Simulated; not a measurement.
# bcc Rb: how far can PBE be trusted?

Programs: an electronic-structure code.

Problem. For which of these properties of bcc Rb does PBE miss the measurement, in which direction and by how much: lattice constant a, cohesive energy, elastic constant C11, elastic constant C44?

Solution. PBE is well off the measurement for the lattice constant a (+1.69 %, at least halved by PBEsol). It does well for the cohesive energy (-0.09 eV/atom). In between, or not called against an uncorrected reference: elastic constant C11 (-8.8 %), elastic constant C44 (-9.1 %).

| property | PBE | LDA | PBEsol | r²SCAN | reference | PBE less reference |
|---|---|---|---|---|---|---|
| equilibrium lattice constant a (Å) | 5.670 | 5.376 | 5.569 | 5.747 | 5.576 | +1.69 % |
| bulk modulus (GPa) | 2.8 | 3.6 | 2.9 | 2.6 | 2.9 | not scored |
| cohesive energy (eV/atom) | 0.77 | 0.92 | 0.84 | 0.75 | 0.86 | -0.09 eV/atom |
| elastic constant C11 (GPa) | 3.1 | 3.9 | 3.3 | 3.1 | 3.4* | -8.8 % |
| elastic constant C44 (GPa) | 2.0 | 2.3 | 2.2 | 1.9 | 2.2* | -9.1 % |
| Voigt–Reuss–Hill shear modulus (GPa) | 0.9 | 1.0 | 1.0 | 0.9 | – | – |

No measured value is used for the Voigt–Reuss–Hill shear modulus; PBE and r²SCAN both give 0.9 GPa to the one digit shown, which is too coarse for a difference in percent.

A star marks values at room or unstated temperature without corrections; heat and zero-point motion as a rule enlarge cells and lower moduli and gaps.

Called good within 0.10 eV/atom for the cohesive energy.

Called well off clearly beyond 0.50 % for the lattice constant a, 0.20 eV/atom for the cohesive energy (bounds picked here from the quality of each reference).

Not scored: bulk modulus (sources at odds).

The references are measured values: lattice constant a corrected to a static lattice, bulk modulus corrected to a static lattice, cohesive energy corrected to a static lattice, elastic constant C11 unstated, elastic constant C44 unstated.

Unless a row names a cell, each level is at its own relaxed cell.

The program's density-functional and Hartree–Fock values are scalar-relativistic unless marked +SOC, with PAW data made under PBE.

References as tabulated in arXiv:1601.06701; Csonka et al. (2009), arXiv:0903.4037; Levämäki et al. (2014), arXiv:1402.3671; Mejia-Rodriguez and Trickey (2018), arXiv:1807.09216.
